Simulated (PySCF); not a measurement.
# [NH4]+ (ammonium) at r2SCAN/def2-TZVPP

Aim: the vertical ionisation energy of [NH4]+ (ammonium) at r2SCAN/def2-TZVPP, from 2 runs. 

The calculation is run with PySCF 2.14.0.

5 further runs of the same task are left out: 1 that didn't finish, 4 set aside as unsound or not needed. Runs told in other sessions of the task aren't counted.

## Step 1: The structure to begin with

[NH4]+: 5 atoms, total charge +1, spin state singlet. SMILES: `[NH4+]`. The shape is that of a GFN2-xTB optimisation.

Bond lengths: N1–H2 1.030 Å, N1–H3 1.029 Å, N1–H4 1.030 Å, N1–H5 1.030 Å. Angles: H2–N1–H3 109.5°, H2–N1–H4 109.4°, H2–N1–H5 109.5°, H3–N1–H4 109.5°, H3–N1–H5 109.4°, H4–N1–H5 109.5°.

## Step 2: A single-point energy at r2SCAN/def2-TZVPP

input.xyz reads:

```xyz
5

N      0.000080     0.000050    -0.000010
H      0.455870    -0.450720     0.805650
H     -0.977900     0.217540     0.236550
H      0.024080    -0.637350    -0.808220
H      0.497880     0.870480    -0.233970
```

calc.py reads:

```python
# [NH4+]
from pyscf import gto, dft

system = gto.M(
    atom='input.xyz',
    max_memory=1860,
    basis='def2-tzvpp',
    charge=1,
    verbose=4,
)

calc0 = dft.RKS(system, xc='r2scan')
calc0.conv_tol = 1e-10
calc0.grids.level = 5
calc0.kernel()
if not calc0.converged:
    calc0 = calc0.newton().run(calc0.mo_coeff, calc0.mo_occ)

e_tot = calc0.e_tot
print('E(%s) = %.9f' % ('R2SCAN', e_tot))
```

Command:

```sh
$ OMP_NUM_THREADS=1 python calc.py
```

What it wrote:

```text
PySCF version 2.14.0

[INPUT] num. atoms = 5
[INPUT] num. electrons = 10
[INPUT] charge = 1
[INPUT] spin (= nelec alpha-beta = 2S) = 0
[INPUT] symmetry False subgroup None
[INPUT] Mole.unit = angstrom
[INPUT] Symbol           X                Y                Z      unit          X                Y                Z       unit  Magmom
[INPUT]  1 N      0.000080000000   0.000050000000  -0.000010000000 AA    0.000151178090   0.000094486306  -0.000018897261 Bohr   0.0
[INPUT]  2 H      0.455870000000  -0.450720000000   0.805650000000 AA    0.861469448405  -0.851737358864   1.522457852256 Bohr   0.0
[INPUT]  3 H     -0.977900000000   0.217540000000   0.236550000000 AA   -1.847963177212   0.411091021138   0.447014714766 Bohr   0.0
[INPUT]  4 H      0.024080000000  -0.637350000000  -0.808220000000 AA    0.045504605080  -1.204416945492  -1.527314448396 Bohr   0.0
[INPUT]  5 H      0.497880000000   0.870480000000  -0.233970000000 AA    0.940856842898   1.644968796911  -0.442139221364 Bohr   0.0

nuclear repulsion = 16.2800316866987
number of shells = 35
number of NR pGTOs = 110
number of NR cGTOs = 87
basis = def2-tzvpp
ecp = {}

******** <class 'pyscf.dft.rks.RKS'> ********
method = RKS
initial guess = minao
damping factor = 0
level_shift factor = 0
DIIS = <class 'pyscf.scf.diis.CDIIS'>
diis_start_cycle = 1
diis_space = 8
diis_damp = 0
SCF conv_tol = 1e-10
SCF conv_tol_grad = None
SCF max_cycles = 50
direct_scf = True
direct_scf_tol = 1e-13
XC library pyscf.dft.libxc version 7.0.0
    S. Lehtola, C. Steigemann, M. J.T. Oliveira, and M. A.L. Marques.,  SoftwareX 7, 1–5 (2018)
XC functionals = r2scan
    J. W. Furness, A. D. Kaplan, J. Ning, J. P. Perdew, and J. Sun.,  J. Phys. Chem. Lett. 11, 8208-8215 (2020)
    J. W. Furness, A. D. Kaplan, J. Ning, J. P. Perdew, and J. Sun.,  J. Phys. Chem. Lett. 11, 9248-9248 (2020)
    J. W. Furness, A. D. Kaplan, J. Ning, J. P. Perdew, and J. Sun.,  J. Phys. Chem. Lett. 11, 8208-8215 (2020)
    J. W. Furness, A. D. Kaplan, J. Ning, J. P. Perdew, and J. Sun.,  J. Phys. Chem. Lett. 11, 9248-9248 (2020)
radial grids:
    Treutler-Ahlrichs [JCP 102, 346 (1995); DOI:10.1063/1.469408] (M4) radial grids

becke partition: Becke, JCP 88, 2547 (1988); DOI:10.1063/1.454033
pruning grids: <function nwchem_prune>
grids dens level: 5
symmetrized grids: False
atomic radii adjust function: <function treutler_atomic_radii_adjust>
small_rho_cutoff = 0
Set gradient conv threshold to 1e-05
Initial guess from minao.
tot grids = 136280
init E= -57.0859176433847
  HOMO = -0.517638613213771  LUMO = -0.00930859914617344  gap/eV = 13.83236
cycle= 1 E= -56.8848755478975  delta_E= 0.201  |g|= 0.125  |ddm|= 1.25
  HOMO = -0.785950543131325  LUMO = -0.218707486921048  gap/eV = 15.43547
cycle= 2 E= -56.8879999626918  delta_E= -0.00312  |g|= 0.0713  |ddm|= 0.169
  HOMO = -0.794474054435762  LUMO = -0.216869077194893  gap/eV = 15.71743
cycle= 3 E= -56.8886113534025  delta_E= -0.000611  |g|= 0.0412  |ddm|= 0.0431
  HOMO = -0.784969232415195  LUMO = -0.210361371135576  gap/eV = 15.63588
cycle= 4 E= -56.8889372837319  delta_E= -0.000326  |g|= 0.00102  |ddm|= 0.0195
  HOMO = -0.785102877450575  LUMO = -0.210154287699154  gap/eV = 15.64515
cycle= 5 E= -56.8889375275855  delta_E= -2.44e-07  |g|= 0.000119  |ddm|= 0.00129
  HOMO = -0.785065340510775  LUMO = -0.210110396552729  gap/eV = 15.64532
cycle= 6 E= -56.8889375305068  delta_E= -2.92e-09  |g|= 5.02e-06  |ddm|= 0.00017
  HOMO = -0.785066284240683  LUMO = -0.21011027103976  gap/eV = 15.64535
cycle= 7 E= -56.8889375305127  delta_E= -5.87e-12  |g|= 6.79e-07  |ddm|= 9.47e-06
  HOMO = -0.785066218159245  LUMO = -0.210110272243298  gap/eV = 15.64535
Extra cycle  E= -56.8889375305126  delta_E= 9.95e-14  |g|= 4.74e-07  |ddm|= 7.13e-07
converged SCF energy = -56.8889375305126
E(R2SCAN) = -56.888937531
```

Run time: 11 s. Hardware: 1 thread of Arm Neoverse V2, shared host; peak memory 0.45 GiB.

## Step 3: Doublet [NH4]2+

Changes to input.xyz since step 2:

```diff
@@ -1,3 +1,3 @@
 5
-
+H4N
 N      0.000080     0.000050    -0.000010
```

run.py reads:

```python
from pyscf import gto, dft

mol = gto.Mole()
mol.atom = 'input.xyz'
mol.basis = 'def2-tzvpp'
mol.max_memory = 1860
mol.verbose = 4
mol.charge = 2
mol.spin = 1
mol.build()

mf = dft.UKS(mol, xc='r2scan')
mf.grids.level = 5
mf.conv_tol = 1e-10
mf.kernel()
if not mf.converged:
    mf = mf.newton().run(mf.mo_coeff, mf.mo_occ)

e_tot = mf.e_tot
print('E = %.10f Eh' % e_tot)
```

Command:

```sh
$ OMP_NUM_THREADS=1 python run.py
```

What it wrote:

```text
PySCF version 2.14.0

[INPUT] num. atoms = 5
[INPUT] num. electrons = 9
[INPUT] charge = 2
[INPUT] spin (= nelec alpha-beta = 2S) = 1
[INPUT] symmetry False subgroup None
[INPUT] Mole.unit = angstrom
[INPUT] Symbol           X                Y                Z      unit          X                Y                Z       unit  Magmom
[INPUT]  1 N      0.000080000000   0.000050000000  -0.000010000000 AA    0.000151178090   0.000094486306  -0.000018897261 Bohr   0.0
[INPUT]  2 H      0.455870000000  -0.450720000000   0.805650000000 AA    0.861469448405  -0.851737358864   1.522457852256 Bohr   0.0
[INPUT]  3 H     -0.977900000000   0.217540000000   0.236550000000 AA   -1.847963177212   0.411091021138   0.447014714766 Bohr   0.0
[INPUT]  4 H      0.024080000000  -0.637350000000  -0.808220000000 AA    0.045504605080  -1.204416945492  -1.527314448396 Bohr   0.0
[INPUT]  5 H      0.497880000000   0.870480000000  -0.233970000000 AA    0.940856842898   1.644968796911  -0.442139221364 Bohr   0.0

nuclear repulsion = 16.2800316866987
number of shells = 35
number of NR pGTOs = 110
number of NR cGTOs = 87
basis = def2-tzvpp
ecp = {}

******** <class 'pyscf.dft.uks.UKS'> ********
method = UKS
initial guess = minao
damping factor = 0
level_shift factor = 0
DIIS = <class 'pyscf.scf.diis.CDIIS'>
diis_start_cycle = 1
diis_space = 8
diis_damp = 0
SCF conv_tol = 1e-10
SCF conv_tol_grad = None
SCF max_cycles = 50
direct_scf = True
direct_scf_tol = 1e-13
number electrons alpha = 5  beta = 4
XC library pyscf.dft.libxc version 7.0.0
    S. Lehtola, C. Steigemann, M. J.T. Oliveira, and M. A.L. Marques.,  SoftwareX 7, 1–5 (2018)
XC functionals = r2scan
    J. W. Furness, A. D. Kaplan, J. Ning, J. P. Perdew, and J. Sun.,  J. Phys. Chem. Lett. 11, 8208-8215 (2020)
    J. W. Furness, A. D. Kaplan, J. Ning, J. P. Perdew, and J. Sun.,  J. Phys. Chem. Lett. 11, 9248-9248 (2020)
    J. W. Furness, A. D. Kaplan, J. Ning, J. P. Perdew, and J. Sun.,  J. Phys. Chem. Lett. 11, 8208-8215 (2020)
    J. W. Furness, A. D. Kaplan, J. Ning, J. P. Perdew, and J. Sun.,  J. Phys. Chem. Lett. 11, 9248-9248 (2020)
radial grids:
    Treutler-Ahlrichs [JCP 102, 346 (1995); DOI:10.1063/1.469408] (M4) radial grids

becke partition: Becke, JCP 88, 2547 (1988); DOI:10.1063/1.454033
pruning grids: <function nwchem_prune>
grids dens level: 5
symmetrized grids: False
atomic radii adjust function: <function treutler_atomic_radii_adjust>
small_rho_cutoff = 0
Set gradient conv threshold to 1e-05
tot grids = 136280
init E= -57.0859176433847
[... the frontier-level lines of each cycle are left out ...]



cycle= 1 E= -55.8581768382545  delta_E= 1.23  |g|= 0.329  |ddm|= 0.912
cycle= 2 E= -55.8773880930471  delta_E= -0.0192  |g|= 0.344  |ddm|= 0.326
cycle= 3 E= -55.9214515089774  delta_E= -0.0441  |g|= 0.0184  |ddm|= 0.155
cycle= 4 E= -55.921661977599  delta_E= -0.00021  |g|= 0.00525  |ddm|= 0.0177
cycle= 5 E= -55.9217782749882  delta_E= -0.000116  |g|= 0.00801  |ddm|= 0.0194
cycle= 6 E= -55.9217933554325  delta_E= -1.51e-05  |g|= 0.00744  |ddm|= 0.00193
cycle= 7 E= -55.9219819955087  delta_E= -0.000189  |g|= 0.00368  |ddm|= 0.0402
cycle= 8 E= -55.9220169650247  delta_E= -3.5e-05  |g|= 0.00159  |ddm|= 0.0164
cycle= 9 E= -55.9220252778572  delta_E= -8.31e-06  |g|= 0.000189  |ddm|= 0.0128
cycle= 10 E= -55.9220252881768  delta_E= -1.03e-08  |g|= 8.29e-05  |ddm|= 0.000259
cycle= 11 E= -55.9220252942144  delta_E= -6.04e-09  |g|= 1.73e-05  |ddm|= 0.000202
cycle= 12 E= -55.9220252946276  delta_E= -4.13e-10  |g|= 9.8e-06  |ddm|= 0.000119
cycle= 13 E= -55.922025294788  delta_E= -1.6e-10  |g|= 6.15e-06  |ddm|= 3.11e-05
cycle= 14 E= -55.9220252948977  delta_E= -1.1e-10  |g|= 4.08e-06  |ddm|= 3.36e-05
cycle= 15 E= -55.9220252949947  delta_E= -9.71e-11  |g|= 8.64e-07  |ddm|= 4.23e-05
Extra cycle  E= -55.9220252949952  delta_E= -4.69e-13  |g|= 6.19e-07  |ddm|= 1.01e-06
converged SCF energy = -55.9220252949952  <S^2> = 0.75293384  2S+1 = 2.0029317
E = -55.9220252950 Eh
```

Run time: 38 s. Hardware: 1 thread of Arm Neoverse V2, shared host; peak memory 0.48 GiB.

## Step 4: Outcome

At r2SCAN/def2-TZVPP:

```
                                            quantity         value
                        singlet [NH4]+: total energy  -56.88894 Eh
                         singlet [NH4]+: HOMO energy     -21.36 eV
                         singlet [NH4]+: LUMO energy      -5.72 eV
                       singlet [NH4]+: HOMO–LUMO gap      15.65 eV
                       doublet [NH4]2+: total energy  -55.92203 Eh
 doublet [NH4]2+: HOMO energy (highest over α and β)     -32.68 eV
  doublet [NH4]2+: LUMO energy (lowest over α and β)     -31.12 eV
                               doublet [NH4]2+: ⟨S²⟩         0.753
vertical ionisation energy (to the doublet dication)     26.311 eV
```

In words: Removing an electron at fixed nuclei costs 26.31 eV (607 kcal/mol). −ε(HOMO) before ionisation, 21.36 eV, is 4.95 eV below this ionisation energy. Mulliken charges (doublet [NH4]2+) run from +0.27 on N1 to +0.43 on H2.
